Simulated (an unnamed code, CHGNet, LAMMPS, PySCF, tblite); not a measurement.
## Diamond-structure Si, cohesive energy

Reference value: 4.68 ± 0.08 eV/atom (measured, from 0 K enthalpies of formation; zero-point vibration energy (9/8 kB θD) added; as tabulated in Csonka et al. (2009), arXiv:0903.4037).

```tsv
level (code)	value (eV/atom)	cell (Å³/atom)	error (eV/atom)
Stillinger–Weber Si.sw (LAMMPS)	4.34	20.02	-0.34
IPEA1-xTB (tblite)	7.47	20.75	+2.79
CHGNet-r²SCAN	4.59	20.14	-0.09
LDA (unnamed code)	5.29	19.70	+0.61
PBE (PySCF)	4.56 ± 0.04	20.50	-0.12
PBEsol (unnamed code)	4.94	20.05	+0.26
r²SCAN (unnamed code)	4.67	20.17	-0.01
PBE0 (PySCF)	4.51 ± 0.07	20.14	-0.17
r²SCANh (unnamed code)	4.64	20.09	-0.04
Hartree–Fock (PySCF)	3.12 ± 0.08	20.78	-1.56
MP2 (PySCF)	5.20 ± 0.2	19.57	+0.52
CCSD(T) (PySCF)	4.90 ± 0.2	19.89	+0.22
```

Leaving aside IPEA1-xTB (doubt noted below), CHGNet-r²SCAN (doubt noted below): Once the reference is moved by up to 0.08 eV/atom (a margin picked here for doubts on the reference and the settings) and values within 0.03 eV/atom count as equal, the nearest by the printed central values can be r²SCAN (-0.01 eV/atom), r²SCANh (-0.04 eV/atom) or PBE (-0.12 eV/atom). Within their own bars, PBE0 (± 0.07 eV/atom) and CCSD(T) (± 0.2 eV/atom) could be as near. Farthest off among them: Hartree–Fock (-1.56 eV/atom).

Published values of wave-function and many-body methods: 4.15 eV/atom (published CCSD value, static lattice, TZVP, extrapolated in k, at the 300 K lattice constant; McClain et al. (2017), arXiv:1701.04832).

Free atoms are spin-polarised, in the lowest state found; at levels without +SOC their spin–orbit coupling is left out.  A ± on a computed value is a rough bar: the spread of its extrapolation, a floor set from checks against published values, or a statistical error. IPEA1-xTB: the free atoms are run in the same model without spin. IPEA1-xTB: this parameter set was refitted to ionisation energies, not structures. IPEA1-xTB: the run uses a supercell at the zone centre in place of a k mesh. CHGNet-r²SCAN: free atoms can lie outside what these potentials were trained on. Each level is taken at its own relaxed cell. Cutoffs and k meshes differ between the levels. The unnamed code's density-functional and Hartree–Fock values are scalar-relativistic unless marked +SOC, with PAW data made under PBE.

Empirical potentials (Stillinger–Weber Si.sw) are fitted to chosen data: where that held the value shown, agreement is built in, and what lay outside the fit can be far off. Machine-learned potentials (CHGNet-r²SCAN) are trained on DFT data: a solid inside that data is no test of them.

Differences are worked out from the printed values.

The unnamed code is a quantum-chemistry and plane-wave program.
